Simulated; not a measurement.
Mg (hcp (Mg type)): measured values beside static-lattice DFT from the program (plane waves, PAW), each functional on its own relaxed cell.

Basis and source of the measured values:
- V, B₀: static lattice; 0 K; as given in K. Lejaeghere, V. Van Speybroeck, G. Van Oost et al., Critical reviews in solid state and materials sciences (2013), arXiv:1204.2733

| quantity | measured | PBE |
|---|---|---|
| V (Å³/atom) | 22.65 | 22.93 |
| B₀ (GPa) | 38.6 | 35.9 |

Errors where the measurement is reduced to the static lattice: V: PBE 1.3 %; B₀: PBE -7.0 %.

The cell was relaxed under the symmetry of its start.

Potentials: the earlier of the program's two PAW sets.

The program is a plane-wave DFT code.
